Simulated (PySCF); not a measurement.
PySCF input (M06-2X/def2-TZVPD):

```python
from pyscf import gto, scf, dft

mol = gto.M(
    atom='''
    C     0.09243262    0.69871992   -0.00992094
    C     1.35201846    1.05337977   -0.01885512
    Cl   -0.73221915   -0.76094037    0.01283470
    H     2.15719226    0.32186446   -0.01136807
    H     1.62382678    2.10152370   -0.03416548
    ''',
    basis='def2-tzvpd',
    charge=0,
    spin=1,
    verbose=4,
)

mf = dft.UKS(mol, xc='m062x').density_fit(auxbasis='def2-universal-jkfit')
mf.grids.level = 4
mf.conv_tol = 1e-9
mf.max_cycle = 100
mf.max_memory = 1500
mf.kernel()
if not mf.converged:
    mf = mf.newton()
    mf.kernel(mf.make_rdm1())
for _ in range(2):
    mo, _, stable, _ = mf.stability(return_status=True)
    if stable:
        break
    mf.kernel(mf.make_rdm1(mo, mf.mo_occ))
mf.analyze()
```

Output:

```
PySCF version 2.14.0

[INPUT] verbose = 4
[INPUT] num. atoms = 5
[INPUT] num. electrons = 31
[INPUT] charge = 0
[INPUT] spin (= nelec alpha-beta = 2S) = 1
[INPUT] symmetry False subgroup None
[INPUT] Mole.unit = angstrom
[INPUT] Symbol           X                Y                Z      unit          X                Y                Z       unit  Magmom
[INPUT]  1 C      0.092432620000   0.698719920000  -0.009920940000 AA    0.174672336776   1.320389286578  -0.018747859498 Bohr   0.0
[INPUT]  2 C      1.352018460000   1.053379770000  -0.018855120000 AA    2.554944604756   1.990599270457  -0.035631012846 Bohr   0.0
[INPUT]  3 Cl    -0.732219150000  -0.760940370000   0.012834700000 AA   -1.383693656662  -1.437968896425   0.024254067891 Bohr   0.0
[INPUT]  4 H      2.157192260000   0.321864460000  -0.011368070000 AA    4.076502569432   0.608235678631  -0.021482538865 Bohr   0.0
[INPUT]  5 H      1.623826780000   2.101523700000  -0.034165480000 AA    3.068587887934   3.971304237283  -0.064563400114 Bohr   0.0

nuclear repulsion = 80.8010175128832
number of shells = 52
number of NR pGTOs = 198
number of NR cGTOs = 138
basis = def2-tzvpd
ecp = {}

******** <class 'pyscf.df.df_jk.DFUKS'> ********
method = DFUKS
initial guess = minao
damping factor = 0
level_shift factor = 0
DIIS = <class 'pyscf.scf.diis.CDIIS'>
diis_start_cycle = 1
diis_space = 8
diis_damp = 0
SCF conv_tol = 1e-09
SCF conv_tol_grad = None
SCF max_cycles = 100
direct_scf = False
number electrons alpha = 16  beta = 15
XC library pyscf.dft.libxc version 7.1.2
    S. Lehtola, C. Steigemann, M. J. T. Oliveira, and M. A. L. Marques,  SoftwareX 7, 1–5 (2018)
XC functionals = m062x
    Y. Zhao and D. G. Truhlar,  Theor. Chem. Acc. 120, 215 (2008)
    Y. Zhao and D. G. Truhlar,  Theor. Chem. Acc. 120, 215 (2008)
radial grids:
    Treutler-Ahlrichs [JCP 102, 346 (1995); DOI:10.1063/1.469408] (M4) radial grids

becke partition: Becke, JCP 88, 2547 (1988); DOI:10.1063/1.454033
pruning grids: <function nwchem_prune>
grids dens level: 4
symmetrized grids: False
atomic radii adjust function: <function treutler_atomic_radii_adjust>
small_rho_cutoff = 0
Set gradient conv threshold to 3.16228e-05
tot grids = 117328
******** <class 'pyscf.df.df.DF'> ********
auxbasis = def2-universal-jkfit
init E= -537.854247027708
  alpha nocc = 16  HOMO = -0.183405931078354  LUMO = -0.0189342411903297
  beta  nocc = 15  HOMO = -0.287337071016275  LUMO = -0.183405931078351

WARN: HOMO -0.183405931078354 >= LUMO -0.183405931078351
[...]
  beta  nocc = 15  HOMO = -0.326030076629312  LUMO = -0.059423421908857
  HOMO = -0.304983124917  LUMO = -0.0594234219089  gap/eV = 6.68202
Extra cycle  E= -537.498006016206  delta_E= -5.12e-12  |g|= 8.81e-06  |ddm|= 1.75e-05
converged SCF energy = -537.498006016206  <S^2> = 0.76383133  2S+1 = 2.0137838
uhf_internal: lowest eigs of H = [0.1983671  0.2718375  0.34727794]
<class 'pyscf.df.df_jk.DFUKS'> wavefunction is stable in the internal stability analysis
**** SCF Summaries ****
Total Energy =                        -537.498006016205636
Nuclear Repulsion Energy =              80.801017512883249
One-electron Energy =                 -898.714698881145864
Two-electron Energy =                  280.415675352056951
Two-electron Coulomb Energy =          320.158371097723716
DFT Exchange-Correlation Energy =      -39.742695745666794
HOMO-LUMO gap [eV] =                     6.682019869511554
**** MO energy ****
                             alpha | beta                alpha | beta
MO #1   energy= -102.677388255898  | -102.675615285943  occ= 1 | 1
MO #2   energy= -10.6234660831154  | -10.6133277113774  occ= 1 | 1
MO #3   energy= -10.5555273801393  | -10.5558112163554  occ= 1 | 1
MO #4   energy= -9.83865349821722  | -9.83798975898811  occ= 1 | 1
MO #5   energy= -7.56136858356051  | -7.5595675639231   occ= 1 | 1
MO #6   energy= -7.55660869629187  | -7.55473304808503  occ= 1 | 1
MO #7   energy= -7.55551318617861  | -7.55350757211591  occ= 1 | 1
MO #8   energy= -1.0022996680927   | -0.986877292535354 occ= 1 | 1
MO #9   energy= -0.859471818945906 | -0.845619070712779 occ= 1 | 1
MO #10  energy= -0.643970245289818 | -0.620208007673462 occ= 1 | 1
MO #11  energy= -0.547977823075686 | -0.530635510204912 occ= 1 | 1
MO #12  energy= -0.529613906073393 | -0.505352532182464 occ= 1 | 1
MO #13  energy= -0.462670284140366 | -0.451216236965664 occ= 1 | 1
MO #14  energy= -0.434048307265229 | -0.415465718961755 occ= 1 | 1
MO #15  energy= -0.334076941719367 | -0.326030076629312 occ= 1 | 1
MO #16  energy= -0.304983124917015 | -0.059423421908857 occ= 1 | 0
MO #17  energy= 0.0193957864288145 | 0.0259814369264747 occ= 0 | 0
MO #18  energy= 0.0194631279836111 | 0.0339014519795214 occ= 0 | 0
MO #19  energy= 0.0316999309741262 | 0.0348333033180459 occ= 0 | 0
MO #20  energy= 0.0441294297311934 | 0.0428770417652277 occ= 0 | 0
MO #21  energy= 0.0520330987561737 | 0.0549057651675833 occ= 0 | 0
MO #22  energy= 0.0599759557531579 | 0.0637541173856869 occ= 0 | 0
MO #23  energy= 0.0883346411826364 | 0.0903461783806393 occ= 0 | 0
MO #24  energy= 0.110734626111686  | 0.113653814273438  occ= 0 | 0
MO #25  energy= 0.133170744643253  | 0.133071262078712  occ= 0 | 0
MO #26  energy= 0.155702811536704  | 0.153368772709267  occ= 0 | 0
MO #27  energy= 0.170864515502391  | 0.162147810312937  occ= 0 | 0
MO #28  energy= 0.183026074055092  | 0.175675802510606  occ= 0 | 0
MO #29  energy= 0.183224930134316  | 0.181358956854081  occ= 0 | 0
MO #30  energy= 0.201056033930297  | 0.197811392712593  occ= 0 | 0
MO #31  energy= 0.231349705803753  | 0.227665388755971  occ= 0 | 0
MO #32  energy= 0.240886549059743  | 0.232861252973226  occ= 0 | 0
MO #33  energy= 0.258278406721497  | 0.24529328001321   occ= 0 | 0
MO #34  energy= 0.262968702667553  | 0.249913073531998  occ= 0 | 0
MO #35  energy= 0.274661760498823  | 0.27159907310977   occ= 0 | 0
MO #36  energy= 0.282160780816465  | 0.278966137172781  occ= 0 | 0
MO #37  energy= 0.293986971909288  | 0.286184065749946  occ= 0 | 0
MO #38  energy= 0.296534092694304  | 0.291892109068293  occ= 0 | 0
MO #39  energy= 0.307793635433152  | 0.297482211452868  occ= 0 | 0
MO #40  energy= 0.323989617080332  | 0.321925210217205  occ= 0 | 0
MO #41  energy= 0.336257850912982  | 0.331319351729069  occ= 0 | 0
MO #42  energy= 0.346434978786825  | 0.345341585517972  occ= 0 | 0
MO #43  energy= 0.363471036909647  | 0.35843072014119   occ= 0 | 0
MO #44  energy= 0.369328214869109  | 0.359900711528327  occ= 0 | 0
MO #45  energy= 0.390377351126434  | 0.388205629945353  occ= 0 | 0
MO #46  energy= 0.413531893536977  | 0.412435468854643  occ= 0 | 0
MO #47  energy= 0.434677149824401  | 0.424332436019936  occ= 0 | 0
MO #48  energy= 0.435055819154508  | 0.427948510608496  occ= 0 | 0
MO #49  energy= 0.456517533829912  | 0.459112445985967  occ= 0 | 0
MO #50  energy= 0.46943071522982   | 0.473519280511938  occ= 0 | 0
MO #51  energy= 0.493986000526255  | 0.484162336725319  occ= 0 | 0
MO #52  energy= 0.541809928792734  | 0.526626835978671  occ= 0 | 0
MO #53  energy= 0.56816024125222   | 0.567472735360965  occ= 0 | 0
MO #54  energy= 0.571100736079716  | 0.567507243570275  occ= 0 | 0
MO #55  energy= 0.615364377880471  | 0.605757986705193  occ= 0 | 0
MO #56  energy= 0.61582862211695   | 0.616817947924109  occ= 0 | 0
MO #57  energy= 0.623670748513593  | 0.625904725471948  occ= 0 | 0
MO #58  energy= 0.669652013844402  | 0.661657810328655  occ= 0 | 0
MO #59  energy= 0.6885086662565    | 0.687098556251039  occ= 0 | 0
MO #60  energy= 0.717977738592021  | 0.719491096170088  occ= 0 | 0
MO #61  energy= 0.730019246162272  | 0.729013383623831  occ= 0 | 0
MO #62  energy= 0.73283589307482   | 0.729140896943268  occ= 0 | 0
MO #63  energy= 0.742683382690081  | 0.737592365760969  occ= 0 | 0
MO #64  energy= 0.77014947532166   | 0.767733362757117  occ= 0 | 0
MO #65  energy= 0.793060079997786  | 0.797418709100619  occ= 0 | 0
MO #66  energy= 0.830124882368722  | 0.835362666079131  occ= 0 | 0
MO #67  energy= 0.873487143982324  | 0.877910092967898  occ= 0 | 0
MO #68  energy= 0.929228471656529  | 0.933941298050364  occ= 0 | 0
MO #69  energy= 0.959048997070834  | 0.962314689202842  occ= 0 | 0
MO #70  energy= 1.05242982656808   | 1.05459814966395   occ= 0 | 0
MO #71  energy= 1.08865438143656   | 1.09000464253131   occ= 0 | 0
MO #72  energy= 1.14773636643467   | 1.15156807044757   occ= 0 | 0
MO #73  energy= 1.22236749401289   | 1.2250820298295    occ= 0 | 0
MO #74  energy= 1.23720431245642   | 1.23786875088391   occ= 0 | 0
MO #75  energy= 1.29810675924913   | 1.30289824083851   occ= 0 | 0
MO #76  energy= 1.4244353545662    | 1.42361480659357   occ= 0 | 0
MO #77  energy= 1.47883500416535   | 1.475001227741     occ= 0 | 0
MO #78  energy= 1.52394508591787   | 1.53005003676942   occ= 0 | 0
MO #79  energy= 1.64087678096238   | 1.68284097707124   occ= 0 | 0
MO #80  energy= 1.74864521062977   | 1.7410100761758    occ= 0 | 0
MO #81  energy= 1.79131160530392   | 1.79329360895651   occ= 0 | 0
MO #82  energy= 1.83956209996265   | 1.83148256230197   occ= 0 | 0
MO #83  energy= 1.86392921254461   | 1.86601414974511   occ= 0 | 0
MO #84  energy= 1.91386443320732   | 1.91452432111267   occ= 0 | 0
MO #85  energy= 1.91757271917744   | 1.91538542199021   occ= 0 | 0
MO #86  energy= 1.9396823976504    | 1.93891334858404   occ= 0 | 0
MO #87  energy= 1.96220952767255   | 1.96377527090245   occ= 0 | 0
MO #88  energy= 1.9676503105493    | 1.97046335662696   occ= 0 | 0
MO #89  energy= 1.97160891842026   | 1.97210635787397   occ= 0 | 0
MO #90  energy= 1.97726549840448   | 1.9776521912294    occ= 0 | 0
MO #91  energy= 2.01089327138617   | 2.010035005753     occ= 0 | 0
MO #92  energy= 2.04313778749839   | 2.04679447150284   occ= 0 | 0
MO #93  energy= 2.10065784451476   | 2.10366624086509   occ= 0 | 0
MO #94  energy= 2.10265530740031   | 2.10439325422723   occ= 0 | 0
MO #95  energy= 2.11184752356418   | 2.1094236985984    occ= 0 | 0
MO #96  energy= 2.13456539410103   | 2.14165001233297   occ= 0 | 0
MO #97  energy= 2.23864505554466   | 2.24114699329219   occ= 0 | 0
MO #98  energy= 2.35177857148882   | 2.35354878816957   occ= 0 | 0
MO #99  energy= 2.3934523955969    | 2.39797384128234   occ= 0 | 0
MO #100 energy= 2.44661258653892   | 2.450053609925     occ= 0 | 0
MO #101 energy= 2.45021551780831   | 2.45549236218406   occ= 0 | 0
MO #102 energy= 2.48897904184977   | 2.49346341264694   occ= 0 | 0
MO #103 energy= 2.49630021268597   | 2.49928309861325   occ= 0 | 0
MO #104 energy= 2.57107202017013   | 2.57096549001997   occ= 0 | 0
[...]
```

It need not be the lowest isomer of its formula.
